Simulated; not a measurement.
# BH₄O (doublet): inputs that go wrong at distance O1–H3 along a hydrogen transfer = 1.225 Å

2 inputs are run for BH₄O (doublet) as typed; the log has to tell whether the result can be used and what must change.

Program: an electronic-structure code, Gaussian basis. Level of theory: the settings change from run to run. These are calculated values, not measurements.

6 further runs of the same task are left out: 1 for a mislabelled method, 4 that didn't finish, 1 set aside as unsound or not needed.

## Step 1: The geometry

The geometry derives from fragments relaxed apart (PBE0/def2-TZVP) and kept rigid, so it is no stationary point. A hydrogen atom is moved between rigid fragments.

6 atoms, charge 0, spin multiplicity 2.

Atoms are counted from 1 here; the program's logs count them from 0.

Bond lengths: O1–H2 0.960 Å, O1–H3 1.225 Å, B4–H5 1.191 Å, B4–H6 1.191 Å. Angles: H2–O1–H3 105.1°, H5–B4–H6 129.4°.

## Step 2: Input 1

Contents of in.yaml:

```yaml
crystal:
  periodic: [false, false, false]
  atoms:
    - {symbol: O, position_ang: [-2.283580, -0.057222, 0.000000]}
    - {symbol: H, position_ang: [-2.754701, 1.693729, 0.000000]}
    - {symbol: H, position_ang: [0.031303, -0.057222, 0.000000]}
    - {symbol: B, position_ang: [2.911206, -0.057222, 0.000000]}
    - {symbol: H, position_ang: [3.873201, -0.057222, 2.035222]}
    - {symbol: H, position_ang: [3.873199, -0.057222, -2.035224]}
basis:
  gaussian: {orbitals: STO-3G}
magnetization: {spin_polarized: false, initial_magnetization: 1}
correlation: {method: fic_nevpt4_sd, electrons: outside_noble_gas, active_space: {window: {electrons: 9, orbitals: 7}}}
```

On the command line:

```sh
$ dft run in.yaml --threads 1 --pin off --events-out ev --progress --plain --max-ram 2393MiB
```

Log:

```text
Functional definition: HF
  name "HF"
  cite "Fock, Z. Phys. 61, 126 (1930) doi:10.1007/BF01340294"
  parent pbe
  exchange = exact_x
  correlation = 0
177 factors; integrals over basis functions are off by at most 4.1e-5 eV
mean field evaluation 1: about -2688.5080 eV, gradient 4.0e1 eV
mean field evaluation 2: about -2688.5157 eV, gradient 4.0e1 eV
mean field evaluation 4: about -2694.5219 eV, gradient 3.1e1 eV
mean field evaluation 8: about -2703.9181 eV, gradient 7.2e0 eV
mean field evaluation 16: about -2705.0140 eV, gradient 9.2e-1 eV
mean field evaluation 32: about -2702.8233 eV, gradient 3.2e-1 eV
mean field evaluation 64: about -2704.6481 eV, gradient 6.3e-2 eV
mean field evaluation 96: about -2702.8096 eV, gradient 7.9e-1 eV
mean field evaluation 128: about -2704.5939 eV, gradient 2.3e0 eV
mean field evaluation 160: about -2695.2986 eV, gradient 5.8e0 eV
mean field evaluation 192: about -2705.3902 eV, gradient 2.1e-4 eV
mean field evaluation 224: about -2703.1870 eV, gradient 1.6e0 eV
mean field evaluation 256: about -2443.5971 eV, gradient 9.5e1 eV
mean field evaluation 288: about -2704.0264 eV, gradient 1.4e-2 eV
mean field evaluation 320: about -2702.3868 eV, gradient 9.0e-2 eV
mean field -2705.40884727 eV, -99.4219413452 hartree, gradient 9.9e-7 eV, S^2 0.750000; 23 other end points of the search recorded, 0 dependent functions left out
reference -2705.40884727 eV, -99.4219413452 hartree; 9, 8 occupied and 5, 6 virtual orbitals, 177 factors
state -2715.34067852 eV, -99.7869294116 hartree
state -2715.34067852 eV, -99.7869294116 hartree; corrected -2718.78282703 eV, -99.9134260363 hartree
Total energy: -2718.78282703 eV, -99.9134260363 hartree
```

Wall time 10 s (1 thread of Arm Neoverse V2, shared host).

Diagnosis: The run converged, which proves nothing about the input. The coordinates are scaled by the bohr-ångström factor. The shortest distance is 1.81 Å, against 0.96 Å in the geometry of step 1. Its energy belongs to another geometry. Cure: restore the coordinates in ångström.

## Step 3: Input 2

Contents of in.yaml:

```yaml
crystal:
  periodic: [false, false, false]
  atoms:
    - {symbol: O, position_ang: [-1.208435, -0.030281, 0.000000]}
    - {symbol: H, position_ang: [-1.457745, 0.896295, 0.000000]}
    - {symbol: H, position_ang: [0.016565, -0.030281, 0.000000]}
    - {symbol: B, position_ang: [1.540565, -0.030281, 0.000000]}
    - {symbol: H, position_ang: [2.049638, -0.030281, 1.077008]}
    - {symbol: H, position_ang: [2.049637, -0.030281, -1.077009]}
basis:
  gaussian: {orbitals: "6-31G*"}
magnetization: {spin_polarized: false, initial_magnetization: 1}
hamiltonian: {pseudopotentials: {relativity: none}}
correlation: {method: ccsd_t, frozen_orbitals: {O: 20}}
output: {forces: true}
```

Same command.

Log:

```text
Functional definition: HF
  name "HF"
  cite "Fock, Z. Phys. 61, 126 (1930) doi:10.1007/BF01340294"
  parent pbe
  exchange = exact_x
  correlation = 0
Error: "frozen_orbitals" has no count for H
```

Wall time 0.03 s (1 thread of Arm Neoverse V2, shared host).

**Diagnosis.** The run was refused. The frozen-orbital counts are incomplete or too large. To mend it, leave frozen_orbitals out, or give each element a count that its core has.

## Step 4: Summary

```csv
input,level,ended,cause,time
1,"NEVPT4(SD)(9,7)/STO-3G",converged,the coordinates are scaled by the bohr-ångström factor,10 s
2,CCSD(T) on ROHF/6-31G*,refused,the frozen-orbital counts are incomplete or too large,0.03 s
```

1 converged, 1 refused. The input that converges on a wrong geometry or spin is the dangerous one: no error points at it, so geometry and ⟨S²⟩ have to be checked.
